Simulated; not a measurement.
# AlH− (doublet): one geometry, many settings at distance Al1–H2 = 1.706 Å, part 2 of 2

Gaussian basis; the settings change from run to run.

### Step 7. FCI/def2-SVP

Input file in.yaml:

```yaml
crystal:
  periodic: [false, false, false]
  atoms:
    - {symbol: Al, position_ang: [0.000000, 0.000000, 0.000000]}
    - {symbol: H, position_ang: [0.000000, 0.000000, 1.706067]}
basis:
  gaussian: {orbitals: def2-SVP, point_charges: [{charge: -1.00, position_ang: [3.782, -0.311, -0.199]}]}
total_charge: -1
magnetization: {spin_polarized: false, initial_magnetization: 1}
correlation: {method: fci, electrons: outside_noble_gas}
accuracy: high
output: {forces: true}
```

Command:

```sh
dft run in.yaml --threads 1 --pin off --events-out ev --progress --plain --max-ram 2393MiB
```

The program printed:

```text
Functional definition: HF
  name "HF"
  cite "Fock, Z. Phys. 61, 126 (1930) doi:10.1007/BF01340294"
  parent pbe
  exchange = exact_x
  correlation = 0
357 factors; integrals over basis functions are off by at most 3.8e-9 eV
mean field evaluation 1: about -6591.2035 eV, gradient 6.5e0 eV
mean field evaluation 2: about -6591.2051 eV, gradient 6.5e0 eV
mean field evaluation 4: about -6591.5544 eV, gradient 4.6e-1 eV
mean field evaluation 8: about -6591.5571 eV, gradient 1.2e-6 eV
mean field evaluation 16: about -6591.5542 eV, gradient 4.3e-1 eV
mean field evaluation 32: about -6591.0109 eV, gradient 1.1e-2 eV
mean field -6591.55705974 eV, -242.2352540277 hartree, gradient 1.0e-8 eV, S^2 0.750000; 5 other end points of the search recorded, 0 dependent functions left out
mean field evaluation 64: about -6591.0826 eV, gradient 1.9e-2 eV
5 core orbitals not correlated: weight in the atoms' cores, before any rotation towards them, 1.000 or more for the frozen orbitals, at most 0.000 for the correlated occupied ones
reference -6591.55705974 eV, -242.2352540277 hartree; 3, 2 occupied and 15, 16 virtual orbitals, 357 factors
state -6593.57408959 eV, -242.3093785075 hartree
the calculation of the forces begins
Total energy: -6593.57408959 eV, -242.3093785075 hartree
Atom 0 at     0.000000     0.000000     0.000000 Å, force    -0.486955     0.040043    -0.055972 eV/Å
Atom 1 at     0.000000     0.000000     1.706067 Å, force     0.047897    -0.003939     0.057468 eV/Å
Dipole moment:     0.422748    -0.034763     0.042203 e Å
```

Run time: 1.1 s. Hardware: 1 thread of Arm Neoverse V2, shared host.

From the report: 124,848 determinants.

### Step 8. CCSD(T)/x2c-TZVPPall

Input file in.yaml:

```yaml
crystal:
  periodic: [false, false, false]
  atoms:
    - {symbol: Al, position_ang: [0.000000, 0.000000, 0.000000]}
    - {symbol: H, position_ang: [0.000000, 0.000000, 1.706067]}
basis:
  gaussian: {orbitals: x2c-TZVPPall}
total_charge: -1
magnetization: {spin_polarized: false, initial_magnetization: 1}
hamiltonian: {xc: {name: r2SCAN}}
correlation: {method: ccsd_t, electrons: outside_noble_gas}
```

Launched as before.

The program printed:

```text
Functional definition: r2SCAN
  name "r2SCAN"
  cite "Furness, Kaplan, Ning, Perdew & Sun, J. Phys. Chem. Lett. 11, 8208 (2020) doi:10.1021/acs.jpclett.0c02405"
  cite "Furness, Kaplan, Ning, Perdew & Sun, J. Phys. Chem. Lett. 11, 9248 (2020) doi:10.1021/acs.jpclett.0c03077"
  parent r2scan
  parameter k0 = 0.174
  parameter k1 = 0.065
  parameter a1 = 4.9479
  exchange = r2scan_x(k0 = k0, k1 = k1, a1 = a1)
  correlation = r2scan_c
320 factors; integrals over basis functions are off by at most 1.0e-3 eV
mean field evaluation 1: about -6622.6393 eV, gradient 8.0e0 eV
mean field evaluation 2: about -6622.6342 eV, gradient 8.0e0 eV
mean field evaluation 4: about -6622.8355 eV, gradient 1.4e0 eV
mean field evaluation 8: about -6622.8227 eV, gradient 1.8e0 eV
mean field evaluation 16: about -6622.8455 eV, gradient 9.2e-7 eV
mean field evaluation 32: about -6622.8454 eV, gradient 3.7e-2 eV
mean field -6622.84546103 eV, -243.3850815671 hartree, gradient 1.0e-6 eV, S^2 0.750000; 2 other end points of the search recorded, 0 dependent functions left out
mean field evaluation 64: about -6608.9175 eV, gradient 2.6e0 eV
5 core orbitals not correlated: weight in the atoms' cores, before any rotation towards them, 1.000 or more for the frozen orbitals, at most 0.000 for the correlated occupied ones
reference -6608.75998499 eV, -242.8674498700 hartree; 3, 2 occupied and 48, 49 virtual orbitals, 320 factors
second order -2.04616931 eV of doubles, -0.11048173 eV of singles
cycle   1  -2.51758057 eV  change   -3.6e-1 eV  update   6.2e-2
cycle   2  -2.67749215 eV  change   -1.6e-1 eV  update   2.5e-2
cycle   3  -2.68989298 eV  change   -1.2e-2 eV  update   8.2e-3
cycle   4  -2.69256649 eV  change   -2.7e-3 eV  update   3.0e-3
cycle   5  -2.69189701 eV  change    6.7e-4 eV  update   9.7e-4
cycle   6  -2.69187851 eV  change    1.9e-5 eV  update   2.6e-4
cycle   7  -2.69198682 eV  change   -1.1e-4 eV  update   8.2e-5
cycle   8  -2.69197510 eV  change    1.2e-5 eV  update   2.8e-5
cycle   9  -2.69196603 eV  change    9.1e-6 eV  update   8.2e-6
cycle  10  -2.69196894 eV  change   -2.9e-6 eV  update   2.8e-6
perturbative correction -0.08593740 eV, -0.0031581411 hartree
Total energy: -6611.53789132 eV, -242.9695360448 hartree
Relativity: scalar
```

It took 3.5 s on 1 thread of Arm Neoverse V2, shared host.

From the report: correlation -2.7779 eV; T1 0.024; largest double amplitude 0.09. The orbitals are Kohn-Sham ones, so correlation energy and T1 don't compare with those on Hartree-Fock orbitals.

### Step 9. CCSDT on UHF/cc-pVDZ

Input file in.yaml:

```yaml
crystal:
  periodic: [false, false, false]
  atoms:
    - {symbol: Al, position_ang: [0.000000, 0.000000, 0.000000]}
    - {symbol: H, position_ang: [0.000000, 0.000000, 1.706067]}
basis:
  gaussian: {orbitals: cc-pVDZ}
total_charge: -1
magnetization: {spin_polarized: true, initial_magnetization: 1}
correlation: {method: ccsdt, electrons: valence}
output: {forces: true}
```

Launched as before.

The program printed:

```text
Functional definition: HF
  name "HF"
  cite "Fock, Z. Phys. 61, 126 (1930) doi:10.1007/BF01340294"
  parent pbe
  exchange = exact_x
  correlation = 0
400 factors; integrals over basis functions are off by at most 1.5e-7 eV
mean field evaluation 1: about -6596.5456 eV, gradient 5.0e0 eV
mean field evaluation 2: about -6596.5464 eV, gradient 5.0e0 eV
mean field evaluation 4: about -6596.9876 eV, gradient 5.4e-1 eV
mean field evaluation 8: about -6596.9950 eV, gradient 1.1e-3 eV
mean field evaluation 16: about -6597.0036 eV, gradient 4.4e-4 eV
mean field evaluation 32: about -6596.9950 eV, gradient 2.7e-5 eV
mean field evaluation 64: about -6596.9953 eV, gradient 3.7e-3 eV
mean field evaluation 96: about -6595.3212 eV, gradient 1.8e0 eV
mean field evaluation 128: about -6595.5494 eV, gradient 3.2e0 eV
mean field evaluation 160: about -6595.2659 eV, gradient 6.8e-3 eV
mean field evaluation 192: about -6594.3381 eV, gradient 8.1e-2 eV
mean field evaluation 224: about -6595.2221 eV, gradient 1.1e0 eV
mean field evaluation 256: about -6594.2967 eV, gradient 1.1e0 eV
mean field -6597.00364292 eV, -242.4354122678 hartree, gradient 2.5e-6 eV, S^2 0.903815; 10 other end points of the search recorded, 0 dependent functions left out
determinant -6597.00364292 eV, -242.4354122678 hartree, with singles and doubles -6599.13640062 eV, -242.5137896674 hartree
determinant -6595.26587675 eV, -242.3715505389 hartree, with singles and doubles -6597.47026053 eV, -242.4525601485 hartree
determinant -6595.11047710 eV, -242.3658397069 hartree, with singles and doubles -6597.27408939 eV, -242.4453509921 hartree
determinant -6594.33854183 eV, -242.3374716090 hartree, with singles and doubles -6596.51317079 eV, -242.4173877494 hartree
determinant -6596.99504839 eV, -242.4350964244 hartree, with singles and doubles -6599.15007621 eV, -242.5142922362 hartree
determinant -6597.00364292 eV, -242.4354122678 hartree, with singles and doubles -6599.14657884 eV, -242.5141637103 hartree
determinant -6596.99504839 eV, -242.4350964244 hartree, with singles and doubles -6599.15013989 eV, -242.5142945765 hartree
5 core orbitals not correlated: weight in the atoms' cores, before any rotation towards them, 1.000 or more for the frozen orbitals, at most 0.000 for the correlated occupied ones
reference -6596.99504839 eV, -242.4350964244 hartree; 3, 2 occupied and 15, 16 virtual orbitals, 400 factors
second order -1.54486253 eV of doubles, -0.00000000 eV of singles
cycle   1  -1.94068586 eV  change   -4.0e-1 eV  update   7.0e-2
cycle   2  -2.19217359 eV  change   -2.5e-1 eV  update   3.4e-2
cycle   3  -2.20983973 eV  change   -1.8e-2 eV  update   1.0e-2
cycle   4  -2.21433147 eV  change   -4.5e-3 eV  update   3.3e-3
cycle   5  -2.21298209 eV  change    1.3e-3 eV  update   1.2e-3
cycle   6  -2.21265085 eV  change    3.3e-4 eV  update   4.5e-4
cycle   7  -2.21302585 eV  change   -3.7e-4 eV  update   1.7e-4
cycle   8  -2.21296674 eV  change    5.9e-5 eV  update   6.4e-5
cycle   9  -2.21291627 eV  change    5.0e-5 eV  update   2.2e-5
cycle  10  -2.21292816 eV  change   -1.2e-5 eV  update   8.0e-6
cycle  11  -2.21292997 eV  change   -1.8e-6 eV  update   3.3e-6
cycle  12  -2.21292956 eV  change    4.1e-7 eV  update   1.5e-6
cycle  13  -2.21292884 eV  change    7.2e-7 eV  update   6.3e-7
cycle  14  -2.21292900 eV  change   -1.6e-7 eV  update   3.2e-7
the calculation of the forces begins
mean field evaluation 288: about -6596.9943 eV, gradient 1.4e-2 eV
Total energy: -6599.20797739 eV, -242.5164200652 hartree
Atom 0 at     0.000000     0.000000     0.000000 Å, force    -0.000000     0.000000    -0.080141 eV/Å
Atom 1 at     0.000000     0.000000     1.706067 Å, force     0.000000    -0.000000     0.080141 eV/Å
Dipole moment:    -0.000000    -0.000000     0.077315 e Å
```

Run time: 1.6 s. Hardware: 1 thread of Arm Neoverse V2, shared host.

From the report: ⟨S²⟩ of the determinant 0.770 (pure doublet: 0.75); correlation -2.2129 eV; T1 0.021; largest double amplitude 0.11.

### Step 10. HF/aug-cc-pVDZ

Input file in.yaml:

```yaml
crystal:
  periodic: [false, false, false]
  atoms:
    - {symbol: Al, position_ang: [0.000000, 0.000000, 0.000000]}
    - {symbol: H, position_ang: [0.000000, 0.000000, 1.706067]}
basis:
  gaussian: {orbitals: aug-cc-pVDZ}
total_charge: -1
magnetization: {spin_polarized: true, initial_magnetization: 1}
hamiltonian: {xc: hf}
output: {forces: true, orbitals: {seedname: orbitals}}
```

The command is unchanged.

The program printed:

```text
Functional definition: HF
  name "HF"
  cite "Fock, Z. Phys. 61, 126 (1930) doi:10.1007/BF01340294"
  parent pbe
  exchange = exact_x
  correlation = 0
356 factors; integrals over basis functions are off by at most 5.8e-4 eV
mean field evaluation 1: about -6596.3241 eV, gradient 6.2e0 eV
mean field evaluation 2: about -6596.3245 eV, gradient 6.2e0 eV
mean field evaluation 4: about -6597.2712 eV, gradient 1.0e0 eV
mean field evaluation 8: about -6597.3544 eV, gradient 6.1e-2 eV
mean field evaluation 16: about -6597.3596 eV, gradient 2.9e-1 eV
mean field evaluation 32: about -6596.1435 eV, gradient 4.7e0 eV
mean field evaluation 64: about -6596.9371 eV, gradient 1.5e0 eV
mean field evaluation 96: about -6597.2356 eV, gradient 7.4e-1 eV
mean field evaluation 128: about -6597.3537 eV, gradient 7.7e-2 eV
mean field evaluation 160: about -6596.8845 eV, gradient 1.9e0 eV
mean field evaluation 192: about -6597.3545 eV, gradient 1.2e-4 eV
mean field evaluation 224: about -6595.7652 eV, gradient 9.5e-1 eV
mean field -6597.36210915 eV, -242.4485856588 hartree, gradient 1.5e-5 eV, S^2 0.899685; 8 other end points of the search recorded, 0 dependent functions left out
the calculation of the forces begins
reference -6597.36210915 eV, -242.4485856588 hartree; 8, 7 occupied and 28, 29 virtual orbitals, 356 factors
Total energy: -6597.36210915 eV, -242.4485856588 hartree
Atom 0 at     0.000000     0.000000     0.000000 Å, force    -0.000000     0.000000     0.173339 eV/Å
Atom 1 at     0.000000     0.000000     1.706067 Å, force     0.000000    -0.000000    -0.173339 eV/Å
Dipole moment:    -0.037226    -0.000000     0.108538 e Å
```

It took 0.69 s on 1 thread of Arm Neoverse V2, shared host.

From the report: ⟨S²⟩ of the determinant 0.900 (pure doublet: 0.75).

### Step 11. The runs in one table

Where basis and cores are those of an earlier FCI/aug-cc-pVDZ run (-6599.7666 eV), and the state is the same kind, the miss against it is given.

```csv
level,correlated,functions,energy (eV),from FCI (meV),time
"CASCI(3,6)/aug-cc-pVDZ",,36,-6597.3589,2407.7,0.15 s
HF/6-31G*,,21,-6596.5612,,0.12 s
BCCD on ROHF/cc-pVDZ,outside noble gas,23,-6599.1467,,0.36 s
"CASSCF(3,4)/aug-cc-pVDZ (mean of several states)",,36,-6597.2190,,2.1 s
CCSD(T) on UHF/cc-pVTZ-DK,outside noble gas,48,-6611.7321,,2.1 s
FCI/def2-SVP (beside a point charge),outside noble gas,23,-6593.5741,,1.1 s
CCSD(T)/x2c-TZVPPall (on r2SCAN orbitals),outside noble gas,56,-6611.5379,,3.5 s
CCSDT on UHF/cc-pVDZ,valence,23,-6599.2080,,1.6 s
HF/aug-cc-pVDZ,,36,-6597.3621,2404.5,0.69 s
```

### Step 12. Summary of results

What follows sums up all 2 parts.

```
quantity                                             value
    runs                                                 9
quickest                                 HF/6-31G*, 0.12 s
 slowest  CCSD(T)/x2c-TZVPPall (on r2SCAN orbitals), 3.5 s
```

Total energies in different bases, with other cores or another treatment of relativity can't be set against each other. CCSD(T)/x2c-TZVPPall (on r2SCAN orbitals) took 29 times as long as HF/6-31G*; the jobs differ in more than the method. Hartree-Fock, CASSCF and CASCI lack dynamic correlation by design.
